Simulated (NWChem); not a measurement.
# PBE0/6-31G(d) (density fitting, spherical functions) run of C6H6 (SMILES C=C1C=CC=C1)

Aim: the vertical ionisation energy of C6H6 at PBE0/6-31G* (density fitting, spherical functions), from 2 runs. 

The results are computed with NWChem 7.3.0.

**Experimental background.**

NIST CCCBDB quotes, for the gas: dipole moment 0.42 D.

The results are compared with them further down.

## (1) Starting point

C6H6: 12 atoms, total charge 0, spin state singlet. As SMILES, `C=C1C=CC=C1`. The shape is that of a PBE0-D4/def2-TZVP optimisation.

Bond lengths: C1–C2 1.336 Å, C2–C3 1.465 Å, C3–C4 1.346 Å, C4–C5 1.466 Å, C2–C6 1.465 Å, C5–C6 1.346 Å, C1–H7 1.084 Å, C1–H8 1.084 Å, C3–H9 1.081 Å, C4–H10 1.082 Å, C5–H11 1.082 Å, C6–H12 1.081 Å. Some angles: C1–C2–C3 126.8°, C1–C2–C6 126.8°, C3–C2–C6 106.3°, C2–C3–C4 107.8°, C3–C4–C5 109.0°, C4–C5–C6 109.0°, C2–C6–C5 107.8°, C2–C1–H7 121.3°, C2–C1–H8 121.3°, C2–C3–H9 124.6°.

## (2) A single-point energy at PBE0/6-31G(d) (density fitting, spherical functions)

nw.xyz

```xyz
12

C     -0.818100    -1.597600     0.906600
C     -0.269900    -0.537800     0.305500
C      0.652900     0.430400     0.902600
C      0.964800     1.337500    -0.041700
C      0.261500     0.997400    -1.282700
C     -0.471600    -0.113400    -1.081700
H     -1.493400    -2.259800     0.376500
H     -0.605400    -1.830200     1.944100
H      1.002400     0.394600     1.924400
H      1.624900     2.186300     0.076600
H      0.333200     1.561600    -2.202900
H     -1.104400    -0.624200    -1.793300
```

nw.nw

```
start nw
memory 2200 mb

geometry noautosym nocenter noautoz
   load format xyz nw.xyz
end

basis "ao basis" spherical bse
   * library 6-31G*
end

basis "cd basis" spherical
   * library "dgauss a2 dft coulomb fitting"
end

dft
   xc pbe0
   grid fine
   convergence energy 1e-08
   maxiter 100
   mulliken
   noprint "final vectors analysis"
end

task dft energy
```

Started as:

```
$ nwchem nw.nw > nw.out
```

The program printed:

```text
[...]
          Wavefunction type:  closed shell.
          No. of atoms     :    12
          No. of electrons :    42
[...]
          Charge           :     0
          Spin multiplicity:     1
[...]
          AO basis - number of functions:    96
[...]
              XC Information
              --------------
                         PBE0 Method XC Functional
                     Hartree-Fock (Exact) Exchange  0.250
          PerdewBurkeErnzerhof Exchange Functional  0.750
            Perdew 1991 LDA Correlation Functional  1.000 local
           PerdewBurkeErnz. Correlation Functional  1.000 non-local
[...]
 d= 0,ls=0.0,diis     1   -231.8625527743 -4.34D+02  6.98D-03  3.83D-01     2.7
[...]
 d= 0,ls=0.0,diis    10   -231.9122058683 -6.17D-09  5.93D-07  3.49D-09    26.8
         Total DFT energy =     -231.912205868259
      One electron energy =     -710.674814997209
           Coulomb energy =      311.620534209212
    Exchange-Corr. energy =      -34.521486561995
 Nuclear repulsion energy =      201.663561481734
[...]
      Total Density - Mulliken Population Analysis
     ---------------------------------------------
    Atom       Charge   Shell Charges
 -----------   ------   -------------------------------------------------------
    1 C    6     6.45   2.00  0.69  2.03  0.64  1.07  0.03
    2 C    6     5.86   2.00  0.69  2.05  0.43  0.64  0.05
    3 C    6     6.19   2.00  0.68  2.06  0.50  0.90  0.04
    4 C    6     6.19   2.00  0.69  2.04  0.52  0.90  0.04
    5 C    6     6.19   2.00  0.69  2.05  0.52  0.90  0.04
    6 C    6     6.19   2.00  0.68  2.06  0.50  0.90  0.04
    7 H    1     0.81   0.52  0.29
    8 H    1     0.81   0.52  0.29
    9 H    1     0.83   0.52  0.31
   10 H    1     0.83   0.52  0.30
[...]
```

Wall time 28 s (1 thread of Intel Xeon 6975P-C (Granite Rapids), shared host); peak memory 0.12 GiB.

## (3) The doublet cation, same level

input.nw

```
start input
title "C6H6"
memory stack 880 mb heap 220 mb global 1100 mb
charge 1

geometry units atomic noautosym nocenter noautoz
  C  -1.54598494 -3.01902646  1.71322570
  C  -0.51003708 -1.01629471  0.57731133
  C   1.23380219  0.81333812  1.70566680
  C   1.82320777  2.52750869 -0.07880158
  C   0.49416338  1.88481284 -2.42395170
  C  -0.89119484 -0.21429494 -2.04411675
  H  -2.82211699 -4.27040310  0.71148189
  H  -1.14404020 -3.45857675  3.67381656
  H   1.89426147  0.74568593  3.63658895
  H   3.07061598  4.13150823  0.14475302
  H   0.62965674  2.95099632 -4.16287768
  H  -2.08701353 -1.17956705 -3.38884586
end

basis spherical bse
  * library 6-31G*
end

basis "cd basis" spherical
  * library "dgauss a2 dft coulomb fitting"
end

dft
  xc pbe0
  mult 2
  grid fine
  convergence energy 1e-08
  iterations 100
  mulliken
  print low
end

task dft energy
```

Started as:

```
$ nwchem input.nw > input.out
```

The program printed:

```text
[...]
 d= 0,ls=0.0,diis     1   -231.5453203168 -4.33D+02  4.63D-03  1.50D-01     5.2
[...]
 d= 0,ls=0.0,diis    12   -231.6140359702 -4.11D-09  2.17D-07  6.21D-10    39.6
[...]
         Total DFT energy =     -231.614035970198
      One electron energy =     -700.845468226843
           Coulomb energy =      301.787248598365
    Exchange-Corr. energy =      -34.219363276327
 Nuclear repulsion energy =      201.663546934607
[...]
      Total Density - Mulliken Population Analysis
     ---------------------------------------------
    Atom       Charge   Shell Charges
 -----------   ------   -------------------------------------------------------
    1 C    6     6.36   2.00  0.71  2.01  0.67  0.95  0.03
    2 C    6     5.94   2.00  0.69  2.08  0.43  0.70  0.04
    3 C    6     6.05   2.00  0.72  2.01  0.52  0.76  0.04
    4 C    6     6.14   2.00  0.71  2.03  0.55  0.82  0.04
    5 C    6     6.14   2.00  0.71  2.03  0.55  0.82  0.04
    6 C    6     6.05   2.00  0.72  2.01  0.52  0.76  0.04
    7 H    1     0.74   0.51  0.22
    8 H    1     0.74   0.51  0.22
    9 H    1     0.71   0.51  0.20
   10 H    1     0.72   0.51  0.20
[...]
      <S2> =      0.7626 (Exact =     0.7500)
[...]
```

Run time: 41 s. Hardware: 1 thread of Intel Xeon 6975P-C (Granite Rapids), shared host; peak memory 0.12 GiB.

## (4) Outcome

Level: PBE0/6-31G* (density fitting, spherical functions).

| quantity | value |
| --- | --- |
| singlet C6H6: total energy | -231.91221 Eh |
| singlet C6H6: dipole moment | 0.58 D |
| doublet cation: total energy | -231.61404 Eh |
| doublet cation: ⟨S²⟩ | 0.763 |
| vertical ionisation energy (to the doublet cation) | 8.114 eV |

What this shows: The vertical ionisation energy comes to 8.11 eV (783 kJ/mol). At PBE0/6-31G*: Experiment gives 0.42 D for the dipole moment (NIST CCCBDB), so the computed value is 0.16 D (39 %) too high.
